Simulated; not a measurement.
# Si2 (triplet): the correlation ladder at distance Si1–Si2 = 3.668 Å, cc-pVDZ, part 2 of 2

Gaussian basis; cc-pVDZ, core rule «outside noble gas», up to 10 orbitals frozen.

### 8 CCSDT(Q) on UHF

File in.yaml:

```yaml
crystal:
  periodic: [false, false, false]
  atoms:
    - {symbol: Si, position_ang: [0.000000, 0.000000, 0.000000]}
    - {symbol: Si, position_ang: [0.000000, 0.000000, 3.668000]}
basis:
  gaussian: {orbitals: cc-pVDZ}
magnetization: {spin_polarized: true, initial_magnetization: 2}
correlation: {method: ccsdt_q, electrons: outside_noble_gas}
```

The run is started by

```console
$ dft run in.yaml --threads 1 --pin off --events-out ev --progress --plain --max-ram 2393MiB
```

Output, shortened:

```text
Functional definition: HF
  name "HF"
  cite "Fock, Z. Phys. 61, 126 (1930) doi:10.1007/BF01340294"
  parent pbe
[...]
652 factors; integrals over basis functions are off by at most 1.1e-7 eV
[...]
mean field -15719.86930123 eV, -577.6945415099 hartree, gradient 2.0e-6 eV, S^2 3.033130; 65 other end points of the search recorded, 0 dependent functions left out
determinant -15719.86930123 eV, -577.6945415099 hartree, with singles and doubles -15723.39927273 eV, -577.8242655700 hartree
determinant -15719.79337304 eV, -577.6917512004 hartree, with singles and doubles -15723.33913116 eV, -577.8220554081 hartree
determinant -15719.76463041 eV, -577.6906949284 hartree, with singles and doubles -15723.32308689 eV, -577.8214657919 hartree
determinant -15719.76107121 eV, -577.6905641303 hartree, with singles and doubles -15723.39631653 eV, -577.8241569318 hartree
[...]
determinant -15718.75899291 eV, -577.6537384318 hartree, with singles and doubles -15722.96596884 eV, -577.8083419456 hartree
determinant -15718.72582709 eV, -577.6525196107 hartree, with singles and doubles -15722.99734127 eV, -577.8094948614 hartree
determinant -15717.20936121 eV, -577.5967905174 hartree, with singles and doubles -15722.86092496 eV, -577.8044816542 hartree
[...]
10 core orbitals not correlated: weight in the atoms' cores, before any rotation towards them, 1.000 or more for the frozen orbitals, at most 0.000 for the correlated occupied ones
reference -15718.88381445 eV, -577.6583255390 hartree; 5, 3 occupied and 21, 23 virtual orbitals, 652 factors
second order -3.18660534 eV of doubles, -0.00000000 eV of singles
cycle   1  -3.91985691 eV  change   -7.8e-1 eV  update   1.3e-1
[...]
cycle  41  -4.95239103 eV  change    4.9e-7 eV  update   7.8e-7
perturbative correction -0.05433204 eV, -0.0019966657 hartree
WARN: these amplitudes may be one of several solutions (largest doubles amplitude 0.40, level shift 0.22 eV)
Total energy: -15723.89053753 eV, -577.8423192183 hartree
```

Wall time 42 s (1 thread of Arm Neoverse V1, shared host).

From the report: ⟨S²⟩ of the determinant 2.025 (pure triplet: 2.00); correlation -5.0067 eV; T1 0.054; largest double amplitude 0.40. The report flags that the cluster equations may have other roots.

### 9 CASSCF and MRCISD+Q, 4 electrons in 4 orbitals

File in.yaml:

```yaml
crystal:
  periodic: [false, false, false]
  atoms:
    - {symbol: Si, position_ang: [0.000000, 0.000000, 0.000000]}
    - {symbol: Si, position_ang: [0.000000, 0.000000, 3.668000]}
basis:
  gaussian: {orbitals: cc-pVDZ}
magnetization: {spin_polarized: false, initial_magnetization: 2}
correlation: {method: fic_mrcisd_q, electrons: outside_noble_gas, active_space: {window: {electrons: 4, orbitals: 4}}}
```

Same command.

Output, shortened:

```text
Functional definition: HF
  name "HF"
  cite "Fock, Z. Phys. 61, 126 (1930) doi:10.1007/BF01340294"
  parent pbe
[...]
372 factors; integrals over basis functions are off by at most 5.3e-4 eV
[...]
mean field -15718.68076609 eV, -577.6508636494 hartree, gradient 2.5e-6 eV, S^2 2.000000; 27 other end points of the search recorded, 0 dependent functions left out
reference -15718.61357702 eV, -577.6483944965 hartree; 15, 13 occupied and 21, 23 virtual orbitals, 372 factors
state -15719.97425776 eV, -577.6983985915 hartree
contracted CI cycle   1: correlation 0.00000000 eV, 0.0000000000 hartree, residual 1.06e1 eV
contracted CI cycle   2: correlation -3.41313027 eV, -0.1254302238 hartree, residual 1.61e0 eV
contracted CI cycle   3: correlation -3.51001328 eV, -0.1289906090 hartree, residual 4.66e-1 eV
[...]
contracted CI cycle   5: correlation -3.50233548 eV, -0.1287084549 hartree, residual 5.70e-2 eV
contracted CI cycle   6: correlation -3.50257577 eV, -0.1287172856 hartree, residual 4.80e-2 eV
contracted CI cycle   7: correlation -3.50268691 eV, -0.1287213698 hartree, residual 2.43e-2 eV
contracted CI cycle   8: correlation -3.50270893 eV, -0.1287221790 hartree, residual 8.07e-3 eV
contracted CI cycle   9: correlation -3.50271145 eV, -0.1287222714 hartree, residual 3.72e-3 eV
contracted CI cycle  10: correlation -3.50271222 eV, -0.1287222997 hartree, residual 2.12e-3 eV
contracted CI cycle  11: correlation -3.50271245 eV, -0.1287223083 hartree, residual 1.27e-3 eV
contracted CI cycle  12: correlation -3.50271254 eV, -0.1287223116 hartree, residual 7.69e-4 eV
state -15719.89547434 eV, -577.6955033540 hartree; corrected -15723.82540561 eV, -577.8399256644 hartree
state -15719.97425776 eV, -577.6983985915 hartree; corrected -15723.92139378 eV, -577.8434531645 hartree
Total energy: -15723.92139378 eV, -577.8434531645 hartree
```

It took 9.5 s on 1 thread of Arm Neoverse V1, shared host.

From the report: 8 determinants; active occupations 1.55, 1.00, 1.00, 0.45.

### 10 CASSCF and NEVPT2, 4 electrons in 4 orbitals

Edit in.yaml of step 9 so:

```diff
@@ -8,2 +8,2 @@
 magnetization: {spin_polarized: false, initial_magnetization: 2}
-correlation: {method: fic_mrcisd_q, electrons: outside_noble_gas, active_space: {window: {electrons: 4, orbitals: 4}}}
+correlation: {method: sc_nevpt2, electrons: outside_noble_gas, active_space: {window: {electrons: 4, orbitals: 4}}}
```

Launched as before.

Output, shortened:

```text
Functional definition: HF
  name "HF"
  cite "Fock, Z. Phys. 61, 126 (1930) doi:10.1007/BF01340294"
  parent pbe
[...]
372 factors; integrals over basis functions are off by at most 5.3e-4 eV
[...]
mean field -15718.68076609 eV, -577.6508636494 hartree, gradient 2.5e-6 eV, S^2 2.000000; 27 other end points of the search recorded, 0 dependent functions left out
reference -15718.61357702 eV, -577.6483944965 hartree; 15, 13 occupied and 21, 23 virtual orbitals, 372 factors
state -15719.97425776 eV, -577.6983985915 hartree
state -15719.97425776 eV, -577.6983985915 hartree; corrected -15722.77914071 eV, -577.8014761386 hartree
state -15719.08414785 eV, -577.6656876555 hartree
state -15719.08414785 eV, -577.6656876555 hartree; corrected -15722.11938430 eV, -577.7772305379 hartree
state -15719.97425776 eV, -577.6983985915 hartree; corrected -15722.77914071 eV, -577.8014761386 hartree
state -15719.89547434 eV, -577.6955033540 hartree
state -15719.89547434 eV, -577.6955033540 hartree; corrected -15722.66934137 eV, -577.7974410874 hartree
state -15719.97425776 eV, -577.6983985915 hartree; corrected -15722.77914071 eV, -577.8014761386 hartree
Total energy: -15722.77914071 eV, -577.8014761386 hartree
```

It took 9.5 s on 1 thread of Arm Neoverse V1, shared host.

From the report: 8 determinants; active occupations 1.55, 1.00, 1.00, 0.45.

### 11 CASSCF and MRCISD+Q, 8 electrons in 8 orbitals

File in.yaml:

```yaml
crystal:
  periodic: [false, false, false]
  atoms:
    - {symbol: Si, position_ang: [0.000000, 0.000000, 0.000000]}
    - {symbol: Si, position_ang: [0.000000, 0.000000, 3.668000]}
basis:
  gaussian: {orbitals: cc-pVDZ}
magnetization: {spin_polarized: false, initial_magnetization: 2}
correlation: {method: fic_mrcisd_q, electrons: outside_noble_gas, active_space: {window: {electrons: 8, orbitals: 8}, shells: [{species: Si, l: s, shell: 3}, {species: Si, l: p, shell: 3}]}}
```

Same command.

Output, shortened:

```text
Functional definition: HF
  name "HF"
  cite "Fock, Z. Phys. 61, 126 (1930) doi:10.1007/BF01340294"
  parent pbe
[...]
652 factors; integrals over basis functions are off by at most 1.1e-7 eV
[...]
mean field -15718.68078277 eV, -577.6508642623 hartree, gradient 2.0e-6 eV, S^2 2.000000; 30 other end points of the search recorded, 0 dependent functions left out
reference -15718.68078277 eV, -577.6508642623 hartree; 15, 13 occupied and 21, 23 virtual orbitals, 652 factors
state -15720.78383881 eV, -577.7281501462 hartree
contracted CI cycle   1: correlation 0.00000000 eV, 0.0000000000 hartree, residual 9.59e0 eV
contracted CI cycle   2: correlation -2.73017057 eV, -0.1003319178 hartree, residual 1.88e0 eV
contracted CI cycle   3: correlation -2.82231542 eV, -0.1037181785 hartree, residual 3.68e-1 eV
contracted CI cycle   4: correlation -2.82601663 eV, -0.1038541955 hartree, residual 7.87e-2 eV
contracted CI cycle   5: correlation -2.82619233 eV, -0.1038606525 hartree, residual 2.02e-2 eV
contracted CI cycle   6: correlation -2.82620316 eV, -0.1038610506 hartree, residual 5.07e-3 eV
contracted CI cycle   7: correlation -2.82620380 eV, -0.1038610741 hartree, residual 1.29e-3 eV
contracted CI cycle   8: correlation -2.82620385 eV, -0.1038610757 hartree, residual 3.35e-4 eV
state -15720.78383881 eV, -577.7281501462 hartree; corrected -15723.86959862 eV, -577.8415497276 hartree
Total energy: -15723.86959862 eV, -577.8415497276 hartree
Checks for a lower state left out: starts, orbital_swaps
```

Run time: 8 s. Hardware: 1 thread of Arm Neoverse V1, shared host.

From the report: 1,216 determinants; active occupations 1.96, 1.95, 1.59, 1.00, 1.00, 0.40, 0.05, 0.05.

### 12 CASSCF and NEVPT2, 8 electrons in 8 orbitals

File in.yaml:

```yaml
crystal:
  periodic: [false, false, false]
  atoms:
    - {symbol: Si, position_ang: [0.000000, 0.000000, 0.000000]}
    - {symbol: Si, position_ang: [0.000000, 0.000000, 3.668000]}
basis:
  gaussian: {orbitals: cc-pVDZ}
magnetization: {spin_polarized: false, initial_magnetization: 2}
correlation: {method: sc_nevpt2, electrons: outside_noble_gas, active_space: {window: {electrons: 8, orbitals: 8}, shells: [{species: Si, l: s, shell: 3}, {species: Si, l: p, shell: 3}]}}
```

The command is unchanged.

Output, shortened:

```text
Functional definition: HF
  name "HF"
  cite "Fock, Z. Phys. 61, 126 (1930) doi:10.1007/BF01340294"
  parent pbe
[...]
652 factors; integrals over basis functions are off by at most 1.1e-7 eV
[...]
mean field -15718.68078277 eV, -577.6508642623 hartree, gradient 2.0e-6 eV, S^2 2.000000; 30 other end points of the search recorded, 0 dependent functions left out
reference -15718.68078277 eV, -577.6508642623 hartree; 15, 13 occupied and 21, 23 virtual orbitals, 652 factors
state -15720.78383881 eV, -577.7281501462 hartree
state -15720.78383881 eV, -577.7281501462 hartree; corrected -15723.00052047 eV, -577.8096116946 hartree
Total energy: -15723.00052047 eV, -577.8096116946 hartree
Checks for a lower state left out: starts, orbital_swaps
```

It took 7.5 s on 1 thread of Arm Neoverse V1, shared host.

From the report: 1,216 determinants; active occupations 1.96, 1.95, 1.59, 1.00, 1.00, 0.40, 0.05, 0.05.

### 13 How many determinants matter

Natural occupations of the CASSCF valence state about the gap (report; correlated orbitals 1 to 8): 1.961, 1.953, 1.592, 0.998, 0.998, 0.400, 0.049, 0.049. The count of effectively unpaired electrons, Σ n²(2 − n)², is 2.86; a single determinant of this spin has 2.

### 14 All levels against the top one

No level here is safe as a reference; RCCSDT(Q) serves as a yardstick only. Rows without a time come out of other runs: HF, MP2 and CCSD of CCSD(T), CCSDT of CCSDT(Q), CASSCF and MRCISD of the multireference runs. The times of RCCSD(T), UCCSD(T) include forces.

Differences are taken before rounding.

| method | energy from the lowest RHF (kJ/mol) | from RCCSDT(Q) (kJ/mol) | time |
| --- | --- | --- | --- |
| RHF | 0.0 | +502.5 |  |
| RMP2 | -328.8 | +173.7 |  |
| UMP2 | -327.0 | +175.5 |  |
| CISD | -411.5 | +91.0 | 3.2 s |
| RCCSD | -454.6 | +47.9 |  |
| UCCSD | -454.5 | +48.1 |  |
| RCCSD(T) | -484.8 | +17.7 | 15 s |
| UCCSD(T) | -483.4 | +19.1 | 25 s |
| BCCD(T) | -483.3 | +19.2 | 14 s |
| RCCSDT | -497.8 | +4.8 |  |
| UCCSDT | -497.4 | +5.1 |  |
| RCCSDT(Q) | -502.5 | 0 | 29 s |
| UCCSDT(Q) | -502.7 | -0.1 | 42 s |
| CASSCF pair | -124.8 | +377.7 |  |
| NEVPT2 pair | -395.4 | +107.1 | 9.5 s |
| MRCISD pair | -464.3 | +38.2 |  |
| MRCISD+Q pair | -505.6 | -3.1 | 9.5 s |
| CASSCF valence | -202.9 | +299.6 |  |
| NEVPT2 valence | -416.8 | +85.7 | 7.5 s |
| MRCISD valence | -475.6 | +26.9 |  |
| MRCISD+Q valence | -500.6 | +1.9 | 8 s |

Among the levels timed on like hardware and quicker than the yardstick, those that no quicker one beats, quickest first: CISD (3.2 s, +91.0 kJ/mol); NEVPT2 valence (7.5 s, +85.7 kJ/mol); MRCISD+Q valence (8 s, +1.9 kJ/mol).

Left out of the table: UHF (another determinant or state than the rows shown).

The program flags RCCSD(T), UCCSD(T), BCCD(T), RCCSDT(Q), UCCSDT(Q) as in doubt (see the logs), so the zero of the table is itself unsure.

### 15 What came out

This closing draws on all 2 parts.

| quantity | value |
| --- | --- |
| RCCSDT(Q) below the RHF energy | -5.2083 eV |
| RMP2 from RCCSDT(Q) | +173.7 kJ/mol |
| UMP2 from RCCSDT(Q) | +175.5 kJ/mol |
| RCCSD from RCCSDT(Q) | +47.9 kJ/mol |
| RCCSD(T) from RCCSDT(Q) | +17.7 kJ/mol |
| UCCSD(T) from RCCSDT(Q) | +19.1 kJ/mol |
| UCCSDT(Q) from RCCSDT(Q) | -0.1 kJ/mol |
| NEVPT2 pair from RCCSDT(Q) | +107.1 kJ/mol |
| MRCISD+Q pair from RCCSDT(Q) | -3.1 kJ/mol |
| NEVPT2 valence from RCCSDT(Q) | +85.7 kJ/mol |
| T1 diagnostic | 0.039 |
| effectively unpaired electrons | 2.86 |

In words: RCCSD(T) misses by +17.7 kJ/mol, 3.5 % of the correlation energy. The occupations show strong static correlation (2.9 unpaired electrons where one determinant has 2). Coupled cluster took another determinant than the lowest Hartree-Fock one. Warnings: spin contamination; coupled cluster took another determinant than the lowest.
